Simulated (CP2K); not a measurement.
# C3H6O (acetone), step by step

Aim: a structure relaxation (singlet C3H6O, AM1), then energy and gradient (doublet C3H6O+, AM1), then a structure relaxation (doublet C3H6O+, AM1), then energy and forces (singlet C3H6O, AM1) of C3H6O. 

The results are computed with CP2K 2026.2.

3 further runs of the same task are left out: 1 that didn't finish, 2 set aside as unsound or not needed.

**Measured values to compare with.**

From NIST CCCBDB, for the gas: dipole moment 2.88 D.

Active Thermochemical Tables quotes, for the gas at 298.15 K: heat of formation -51.6 kcal/mol.

How close the calculation comes is told below.

### 1 Starting point

C3H6O has 10 atoms, charge 0, and is taken as a singlet. As SMILES, `CC(C)=O`. Geometry: relaxed at PBE0-D4/def2-TZVP. The run starts from this shape.

Bond lengths: C1–C2 1.506 Å, C2–C3 1.506 Å, C2–O4 1.206 Å, C1–H5 1.093 Å, C1–H6 1.094 Å, C1–H7 1.088 Å, C3–H8 1.094 Å, C3–H9 1.088 Å, C3–H10 1.093 Å. Some angles: C1–C2–C3 116.4°, C1–C2–O4 121.8°, C3–C2–O4 121.8°, C2–C1–H5 110.6°, C2–C1–H6 109.7°, C2–C1–H7 110.1°, C2–C3–H8 109.7°, C2–C3–H9 110.1°, C2–C3–H10 110.6°, H5–C1–H6 106.8°.

### 2 A geometry optimisation at AM1 (run 1)

Input file molecule.xyz:

```xyz
10

C     -0.763500     0.843700    -0.605500
C      0.498000     0.046700    -0.400600
C      0.525100    -0.866200     0.797100
O      1.435000     0.134800    -1.154100
H     -1.637300     0.186500    -0.611300
H     -0.898500     1.540800     0.227000
H     -0.707800     1.399400    -1.539600
H     -0.233900    -1.646100     0.683600
H      1.506700    -1.325600     0.895800
H      0.276100    -0.314000     1.707400
```

Input file job.inp:

```
&GLOBAL
    PROJECT job
    RUN_TYPE GEO_OPT
    PRINT_LEVEL LOW
&END GLOBAL

&FORCE_EVAL
    METHOD QS
    &DFT
        &QS
            METHOD AM1
            EPS_DEFAULT 1.0E-10
            &SE
                &COULOMB
                    CUTOFF [angstrom] 50
                    RC_RANGE [angstrom] 0
                &END COULOMB
                &EXCHANGE
                    CUTOFF [angstrom] 50
                    RC_RANGE [angstrom] 0
                &END EXCHANGE
            &END SE
        &END QS
        &POISSON
            PERIODIC NONE
            POISSON_SOLVER ANALYTIC
        &END POISSON
        &SCF
            SCF_GUESS ATOMIC
            EPS_SCF 1.0E-06
            MAX_SCF 100
            ADDED_MOS 2
            &DIAGONALIZATION
                ALGORITHM STANDARD
            &END DIAGONALIZATION
            &MIXING
                METHOD DIRECT_P_MIXING
                ALPHA 0.4
            &END MIXING
        &END SCF
        ! extra output
        &PRINT
            &MOMENTS
                PERIODIC F
                REFERENCE COM
                MAX_MOMENT 1
            &END MOMENTS
            &MULLIKEN OFF
            &END MULLIKEN
            &HIRSHFELD OFF
            &END HIRSHFELD
        &END PRINT
    &END DFT
    ! atoms, cell and kinds
    &SUBSYS
        ! vacuum box
        &CELL
            ABC 13.1 13.2 13.2
            PERIODIC NONE
        &END CELL
        &TOPOLOGY
            COORD_FILE_NAME molecule.xyz
            COORD_FILE_FORMAT XYZ
            &CENTER_COORDINATES
            &END CENTER_COORDINATES
        &END TOPOLOGY
    &END SUBSYS
&END FORCE_EVAL

&MOTION
    &GEO_OPT
        OPTIMIZER BFGS
        MAX_ITER 100
        MAX_FORCE 4.5E-04
        RMS_FORCE 3.0E-04
    &END GEO_OPT
    &PRINT
        &TRAJECTORY
            &EACH
                GEO_OPT 1
            &END EACH
        &END TRAJECTORY
        &FORCES ON
            &EACH
                GEO_OPT 1
            &END EACH
        &END FORCES
        &RESTART OFF
        &END RESTART
        &RESTART_HISTORY OFF
        &END RESTART_HISTORY
    &END PRINT
&END MOTION
```

Launch:

```console
OMP_NUM_THREADS=1 cp2k.psmp -i job.inp > job.out 2>&1
```

The log of the run:

```text
CP2K| version string:                                       CP2K version 2026.2
[...]
 GLOBAL| Method name                                                        CP2K
[...]
 GLOBAL| Run type                                                        GEO_OPT
[...]
                             - Atoms:                                         10
[...]
                             - Spherical basis functions:                     22
[...]
 Number of electrons:                                                         24
[...]
     1 P_Mix/Diag. 0.40E+00    0.0     0.76946614       -21.9549869914 -2.20E+01
[...]
  *** SCF run converged in    18 steps ***
[...]
 ENERGY| Total FORCE_EVAL ( QS ) energy [hartree]            -28.932838208109594
[...]
 OPT| Step number                                                              0
[...]
 OPT| Total energy [hartree]                                      -28.9328382081
[...]
 OPT| Step number                                                              3
[...]
 OPT| Total energy [hartree]                                      -28.9375603449
[...]
 OPT| Step number                                                              4
[...]
 OPT| Total energy [hartree]                                      -28.9375689982
[...]
 ***                    GEOMETRY OPTIMIZATION COMPLETED                      ***
[...]
     9 DIIS/Diag.  0.95E-07    0.0     0.00000016       -28.9375689982 -3.19E-12
  *** SCF run converged in     9 steps ***
  Core-core repulsion energy [eV]:                           1558.91905516856423
  Core Hamiltonian energy [eV]:                             -1241.19644834687847
  Two-electron integral energy [eV]:                        -2210.30780941472585
  Electronic energy [eV]:                                   -2346.35035305424117
  Total energy [eV]:                                         -787.43129788567705
  Atomic reference energy [eV]:                               785.29579831921501
  Heat of formation [kcal/mol]:                               -49.24579379913332
[...]
 SE_DIPOLE| Moment [Debye]          2.26638296       0.21253550      -1.82289203
 SE_DIPOLE| Derivative [a.u.]       0.00000000       0.00000000       0.00000000
 ENERGY| Total FORCE_EVAL ( QS ) energy [hartree]            -28.937568998202707
[...]
```

It took 0.58 s on 1 thread of Arm Neoverse N1, shared host; peak memory 0.14 GiB.

Steps, from the record of the run:

```
step  energy from the first frame kept (eV)  largest force (eV/Å)
   1                                 0.0000                0.5633
   2                                -0.0079                0.1783
   3                                -0.0089                0.0639
   4                                -0.0091                0.0177
   5                                -0.0091                0.0177
```

After the run. Bond lengths: C1–C2 1.495 Å, C2–C3 1.495 Å, C2–O4 1.236 Å, C1–H5 1.117 Å, C1–H6 1.117 Å, C1–H7 1.118 Å, C3–H8 1.117 Å, C3–H9 1.118 Å, C3–H10 1.117 Å. Some angles: C1–C2–C3 115.9°, C1–C2–O4 122.0°, C3–C2–O4 122.0°, C2–C1–H5 110.1°, C2–C1–H6 109.7°, C2–C1–H7 110.7°, C2–C3–H8 109.7°, C2–C3–H9 110.7°, C2–C3–H10 110.1°, H5–C1–H6 108.6°.

### 3 The doublet cation: energy and forces at AM1 (run 2)

Input file molecule.xyz:

```xyz
10

C      5.855788     7.489973     5.921756
C      7.109121     6.698991     6.118905
C      7.129647     5.792278     7.307520
O      8.069427     6.789169     5.346626
H      4.970986     6.809027     5.898299
H      5.729067     8.211225     6.765725
H      5.897948     8.063162     4.963292
H      6.363987     4.988326     7.181195
H      8.134114     5.316145     7.422940
H      6.892829     6.368206     8.234531
```

Input file gas.inp:

```
&GLOBAL
  PROJECT_NAME gas
  RUN_TYPE ENERGY_FORCE
  PRINT_LEVEL MEDIUM
&END GLOBAL

&FORCE_EVAL
  METHOD QUICKSTEP
  &DFT
    CHARGE 1
    MULTIPLICITY 2
    SPIN_POLARIZED T
    &QS
      METHOD AM1
      EPS_DEFAULT 1.0E-10
      &SE
        &COULOMB
          CUTOFF [angstrom] 50
          RC_RANGE [angstrom] 0
        &END COULOMB
        &EXCHANGE
          CUTOFF [angstrom] 50
          RC_RANGE [angstrom] 0
        &END EXCHANGE
      &END SE
    &END QS
    &POISSON
      PERIODIC NONE
      POISSON_SOLVER ANALYTIC
    &END POISSON
    # self-consistent field
    &SCF
      SCF_GUESS ATOMIC
      EPS_SCF 1.0E-06
      MAX_SCF 150
      &DIAGONALIZATION
        ALGORITHM STANDARD
      &END DIAGONALIZATION
      &MIXING
        METHOD DIRECT_P_MIXING
        ALPHA 0.4
      &END MIXING
    &END SCF
    # extra output
    &PRINT
      &MOMENTS
        PERIODIC F
        REFERENCE COM
        MAX_MOMENT 1
      &END MOMENTS
      &MO ON
        ENERGIES T
        OCCUPATION_NUMBERS T
        NDIGITS 6
        &EACH
          QS_SCF 0
        &END EACH
        ADD_LAST NUMERIC
      &END MO
      &HIRSHFELD OFF
      &END HIRSHFELD
    &END PRINT
  &END DFT
  &SUBSYS
    &CELL
      ABC 13.2 13.2 13.3
      PERIODIC NONE
    &END CELL
    &TOPOLOGY
      COORD_FILE_NAME molecule.xyz
      COORD_FILE_FORMAT XYZ
      &CENTER_COORDINATES
      &END CENTER_COORDINATES
    &END TOPOLOGY
  &END SUBSYS
  &PRINT
    &FORCES ON
    &END FORCES
  &END PRINT
&END FORCE_EVAL
```

Launch:

```console
OMP_NUM_THREADS=1 cp2k.psmp gas.inp > gas.out
```

The log of the run:

```text
CP2K| version string:                                       CP2K version 2026.2
[...]
 GLOBAL| Method name                                                        CP2K
[...]
 GLOBAL| Run type                                                   ENERGY_FORCE
[...]
                             - Atoms:                                         10
[...]
                             - Spherical basis functions:                     22
[...]
 Number of electrons:                                                         12
[...]
     1 P_Mix/Diag. 0.40E+00    0.0     0.37980254       -21.6013387037 -2.16E+01
[...]
    25 DIIS/Diag.  0.81E-07    0.0     0.00000094       -28.5738552537 -2.02E-12
  *** SCF run converged in    25 steps ***
  Core-core repulsion energy [eV]:                           1558.91907545702179
  Core Hamiltonian energy [eV]:                             -1197.66223838695760
  Two-electron integral energy [eV]:                        -2277.58196127820838
  Electronic energy [eV]:                                   -2336.45321902606202
  Total energy [eV]:                                         -777.53414356903988
  Atomic reference energy [eV]:                               785.29579831921501
  Heat of formation [kcal/mol]:                               178.98802480228625
[...]
 SE_DIPOLE| Moment [Debye]          1.52740350       0.14292391      -1.22882860
 SE_DIPOLE| Derivative [a.u.]       0.00000000       0.00000000       0.00000000
 ENERGY| Total FORCE_EVAL ( QS ) energy [hartree]            -28.573855253661790
 FORCES| Atomic forces [hartree/bohr]
 FORCES|   Atom     x               y               z               |f|
 FORCES|      1 -3.99436798E-04  5.37434521E-03 -8.18920465E-03   9.80337742E-03
 FORCES|      2 -2.24149418E-02 -2.10320093E-03  1.80251377E-02   2.88402264E-02
 FORCES|      3  8.48247618E-03 -4.62556962E-03  1.68408313E-03   9.80736624E-03
 FORCES|      4  1.80172858E-02  1.69191581E-03 -1.44891575E-02   2.31823393E-02
 FORCES|      5 -2.09429074E-03 -5.04316805E-03  8.64111191E-04   5.52867849E-03
 FORCES|      6  1.49633233E-03  2.04522444E-03  5.15914845E-03   5.74793582E-03
 FORCES|      7 -2.38364200E-04  2.22693183E-03 -3.35962929E-03   4.03771617E-03
 FORCES|      8 -4.47383084E-03 -2.31572420E-03 -2.76539776E-03   5.74675263E-03
 FORCES|      9  3.46442163E-03 -1.92726857E-03  7.59684136E-04   4.03654572E-03
 FORCES|     10 -1.83965155E-03  4.67651408E-03  2.31122465E-03   5.53135256E-03
 FORCES| Sum     2.70616862E-16  5.16947596E-16 -6.80011603E-16
 FORCES| Total atomic force                                       8.96037992E-16
[...]
```

Run time: 0.51 s. Hardware: 1 thread of Arm Neoverse N1, shared host; peak memory 0.14 GiB.

[end of part 1 of 2]
